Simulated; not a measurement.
Problem. InSb (zinc blende, space group No. 216) is relaxed with LDA (plane waves, PAW). What lattice parameters of the conventional cell result?

Solution. a = 6.450 Å.

Problem. Is it a metal or does it have a gap at this level?

Solution. No gap at this level.

Measured, for comparison: gap (eV) 0.26 [E0, Γ; static lattice; as given in arXiv:2302.06325] against 0.00 (no spin–orbit coupling); a (Å) 6.468 [static lattice; 0 K; as given in Daniel Mejia-Rodriguez, S. B. Trickey, Physical review. B. (2018), arXiv:1807.09216] against 6.450. The calculation is for a static lattice.

Space group F-43m (zinc blende). The LDA relaxation kept the symmetry of its start; phonons on a q-mesh show no instability. Spin–orbit coupling is left out wherever it is not named.

Potentials: the later of the program's two PAW sets.
